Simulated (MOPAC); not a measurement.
# N2H4 (hydrazine) at RM1

What is the adiabatic ionisation energy of N2H4 (hydrazine) at RM1? 

Program for the calculation: MOPAC 23.2.5.

6 further runs of the same task are left out: 6 set aside as unsound or not needed.

**Measured values to compare with.**

From Active Thermochemical Tables, for the gas at 298.15 K: heat of formation 22.8 kcal/mol.

How close the calculation comes is told below.

**1. Starting point**

N2H4: 6 atoms, total charge 0, spin state singlet. As SMILES, `NN`. All atoms were displaced at random from a relaxed shape. The run starts from this shape.

Bond lengths: N1–N2 1.420 Å, N1–H3 1.012 Å, N1–H4 0.995 Å, N2–H5 1.016 Å, N2–H6 1.009 Å. Angles: N1–N2–H5 113.1°, N1–N2–H6 108.7°, N2–N1–H3 112.2°, N2–N1–H4 108.2°, H5–N2–H6 108.9°, H3–N1–H4 110.7°.

**2. A geometry optimisation at RM1**

File h4n2.mop:

```
RM1 GNORM=0.02 DISP GRADIENTS BONDS CYCLES=300 EF THREADS=1 AUX(PRECISION=6)
optimise of H4N2
NN
N     -0.135286    -0.709481     0.187312
N      0.441394     0.584442     0.087938
H     -1.078352    -0.737509    -0.177900
H      0.449914    -1.349445    -0.300007
H      0.108229     1.108706    -0.716042
H      0.224056     1.100186     0.926941
```

On the command line:

```
$ mopac h4n2.mop
```

h4n2.out:

```text
MOPAC v23.2.5
RM1 CALCULATION RESULTS
[...]
 *  GNORM      - EXIT WHEN GRADIENT NORM DROPS BELOW 0.020
[...]
           Empirical Formula: H4 N2  =     6 atoms
      MOLECULAR POINT GROUP   :   C1
[...]
 CYCLE:     1 TIME:   0.004 TIME LEFT:  2.00D  GRAD.:    59.089 HEAT:  23.63899
[...]
 CYCLE:    25 TIME:   0.004 TIME LEFT:  2.00D  GRAD.:     0.019 HEAT:  22.52745
[...]
     SCF FIELD WAS ACHIEVED
[...]
                              SUM =         22.52745 KCAL/MOL = FINAL HEAT OF FORMATION
          TOTAL ENERGY            =       -475.87882 EV
          ELECTRONIC ENERGY       =      -1065.59794 EV
          CORE-CORE REPULSION     =        589.71912 EV
          COSMO AREA              =         66.09 SQUARE ANGSTROMS
          COSMO VOLUME            =         46.52 CUBIC ANGSTROMS
          GRADIENT NORM           =          0.01857          =       0.00758 PER ATOM
          IONIZATION POTENTIAL    =          9.642074 EV
          HOMO LUMO ENERGIES (EV) =         -9.642  2.406
          NO. OF FILLED LEVELS    =          7
          MOLECULAR WEIGHT        =         32.0450         POINT GROUP:  C2
[...]
                             CARTESIAN COORDINATES
   1    N       -0.141824113    -0.689688488     0.192617275
   2    N        0.438074061     0.573926167     0.077322463
   3    H       -1.086806669    -0.784123121    -0.196100478
   4    H        0.468367645    -1.358191938    -0.284523775
   5    H        0.110596767     1.144887423    -0.709960483
   6    H        0.248438662     1.084783508     0.943372631
           Empirical Formula: H4 N2  =     6 atoms
      MOLECULAR POINT GROUP   :   C2
[...]
              NET ATOMIC CHARGES AND DIPOLE CONTRIBUTIONS
  ATOM NO.   TYPE          CHARGE      No. of ELECS.   s-Pop       p-Pop
    1          N          -0.326545        5.3265     1.59821     3.72833
    2          N          -0.326448        5.3264     1.59829     3.72816
    3          H           0.139593        0.8604     0.86041
    4          H           0.186920        0.8131     0.81308
    5          H           0.139573        0.8604     0.86043
    6          H           0.186908        0.8131     0.81309
 DIPOLE           X         Y         Z       TOTAL
 POINT-CHG.    -0.475     0.178    -0.439     0.671
 HYBRID        -1.043     0.391    -0.964     1.473
 SUM           -1.519     0.569    -1.404     2.145
[...]
 * JOB ENDED NORMALLY *
[...]
```

Wall time 0.1 s (1 thread of Arm Neoverse N1, shared host).

Steps, from the record of the run:

```csv
step,energy from the first frame kept (eV),largest force (eV/Å)
0,0.0000,1.7973
1,-0.0367,0.5371
2,-0.0409,0.3002
3,-0.0444,0.2803
4,-0.0458,0.1927
5,-0.0468,0.0976
6,-0.0471,0.1163
7,-0.0476,0.0718
8,-0.0478,0.0365
9,-0.0479,0.0208
10,-0.0480,0.0121
11,-0.0480,0.0102
12,-0.0480,0.0102
13,-0.0481,0.0092
14,-0.0481,0.0113
15,-0.0481,0.0112
16,-0.0482,0.0120
17,-0.0482,0.0077
18,-0.0482,0.0034
19,-0.0482,0.0025
20,-0.0482,0.0010
21,-0.0482,0.0010
22,-0.0482,0.0006
23,-0.0482,0.0005
24,-0.0482,0.0004
```

After the run. Bond lengths: N1–N2 1.395 Å, N1–H3 1.026 Å, N1–H4 1.023 Å, N2–H5 1.026 Å, N2–H6 1.023 Å. Angles: N1–N2–H5 115.8°, N1–N2–H6 107.8°, N2–N1–H3 115.8°, N2–N1–H4 107.8°, H5–N2–H6 108.2°, H3–N1–H4 108.2°.

**3. The doublet cation: a geometry optimisation at RM1**

File run.mop:

```
RM1 DISP GNORM=0.05 CHARGE=1 CYCLES=300 DOUBLET AUX(PRECISION=9) THREADS=1
RM1 optimise

N     -0.141824 +1    -0.689688 +1     0.192617 +1
N      0.438074 +1     0.573926 +1     0.077322 +1
H     -1.086807 +1    -0.784123 +1    -0.196100 +1
H      0.468368 +1    -1.358192 +1    -0.284524 +1
H      0.110597 +1     1.144887 +1    -0.709960 +1
H      0.248439 +1     1.084784 +1     0.943373 +1
```

On the command line:

```
$ mopac run.mop
```

run.out:

```text
MOPAC v23.2.5
RM1 CALCULATION RESULTS
[...]
 *  GNORM      - EXIT WHEN GRADIENT NORM DROPS BELOW 0.050
[...]
           Empirical Formula: H4 N2  =     6 atoms
      MOLECULAR POINT GROUP   :   C2
[...]
 CYCLE:     1 TIME:   0.004 TIME LEFT:  2.00D  GRAD.:    97.154 HEAT:  236.2869
[...]
 CYCLE:    39 TIME:   0.004 TIME LEFT:  2.00D  GRAD.:     0.040 HEAT:  189.8682
[...]
     SCF FIELD WAS ACHIEVED
[...]
                              SUM =        189.86819 KCAL/MOL = FINAL HEAT OF FORMATION
          TOTAL ENERGY            =       -468.62224 EV
          ELECTRONIC ENERGY       =      -1069.01726 EV
          CORE-CORE REPULSION     =        600.39501 EV
          COSMO AREA              =         65.32 SQUARE ANGSTROMS
          COSMO VOLUME            =         45.52 CUBIC ANGSTROMS
          GRADIENT NORM           =          0.04037          =       0.01648 PER ATOM
          IONIZATION POTENTIAL    =         16.877403 EV
          ALPHA SOMO LUMO (EV)    =        -16.877 -6.371
          BETA  SOMO LUMO (EV)    =        -20.215 -5.807
          NO. OF ALPHA ELECTRONS  =          7
          NO. OF BETA  ELECTRONS  =          6
          MOLECULAR WEIGHT        =         32.0450         POINT GROUP:  D2h
[...]
                             CARTESIAN COORDINATES
   1    N       -0.117162884    -0.645994327     0.017185573
   2    N        0.267675407     0.585273577     0.111837354
   3    H       -0.901429664    -0.904299431    -0.589591935
   4    H        0.351334242    -1.383794200     0.552217928
   5    H       -0.209298367     1.324615324    -0.413435069
   6    H        1.043279197     0.845648425     0.728912981
           Empirical Formula: H4 N2  =     6 atoms
      MOLECULAR POINT GROUP   :   D2h
[...]
              NET ATOMIC CHARGES AND DIPOLE CONTRIBUTIONS
  ATOM NO.   TYPE          CHARGE      No. of ELECS.   s-Pop       p-Pop
    1          N          -0.128801        5.1288     1.44531     3.68350
    2          N          -0.128690        5.1287     1.44537     3.68332
    3          H           0.314367        0.6856     0.68563
    4          H           0.314392        0.6856     0.68561
    5          H           0.314338        0.6857     0.68566
    6          H           0.314394        0.6856     0.68561
 DIPOLE           X         Y         Z       TOTAL
 POINT-CHG.    -0.023     0.005     0.027     0.036
 HYBRID        -0.018     0.004     0.021     0.028
 SUM           -0.041     0.009     0.049     0.065
[...]
                    (S**2)  =    0.759865
[...]
 * JOB ENDED NORMALLY *
[...]
```

Run time: 0.14 s. Hardware: 1 thread of Arm Neoverse N1, shared host.

Steps, from the record of the run:

```csv
step,energy from the first frame kept (eV),largest force (eV/Å)
0,0.0000,2.3293
2,-0.5227,1.3971
4,-1.1506,3.9025
6,-1.4815,5.1746
8,-1.8166,2.5874
10,-1.9613,1.0552
12,-2.0051,0.1877
14,-2.0114,0.1067
16,-2.0127,0.0315
18,-2.0127,0.0171
20,-2.0128,0.0137
22,-2.0128,0.0083
24,-2.0128,0.0097
26,-2.0129,0.0041
28,-2.0129,0.0019
30,-2.0128,0.0263
32,-2.0126,0.0669
34,-2.0129,0.0176
36,-2.0129,0.0081
38,-2.0129,0.0009
```

After the run. Bond lengths: N1–N2 1.293 Å, N1–H3 1.025 Å, N1–H4 1.025 Å, N2–H5 1.025 Å, N2–H6 1.025 Å. Angles: N1–N2–H5 120.7°, N1–N2–H6 120.7°, N2–N1–H3 120.7°, N2–N1–H4 120.7°, H5–N2–H6 118.5°, H3–N1–H4 118.5°.

**4. Results**

Level: RM1.

| quantity | value |
| --- | --- |
| run 1, RM1: total energy at the end | -17.48822 Eh |
| run 1, RM1: dipole moment | 2.14 D |
| run 1, RM1: HOMO energy | -9.64 eV |
| run 1, RM1: LUMO energy | 2.41 eV |
| run 1, RM1: HOMO–LUMO gap | 12.05 eV |
| run 1, RM1: heat of formation | 22.5 kcal/mol |
| doublet cation: total energy at the end | -17.22155 Eh |
| doublet cation: HOMO energy (over α and β) | -16.88 eV |
| doublet cation: LUMO energy (over α and β) | -6.37 eV |
| doublet cation: heat of formation | 189.9 kcal/mol |
| doublet cation: ⟨S²⟩ | 0.760 |
| adiabatic ionisation energy (to the doublet cation, no zero-point term) | 7.257 eV |

**Reading.** The adiabatic ionisation energy (to the doublet cation, no zero-point term) is 7.26 eV (700 kJ/mol). The optimisation (run 1, RM1) took 24 steps and changed the energy by -0.048 eV. The measured heat of formation at 298 K is 22.8 kcal/mol (Active Thermochemical Tables); the method is off by -0.3 kcal/mol. The optimisation (doublet cation) took 38 steps and changed the energy by -2.013 eV.
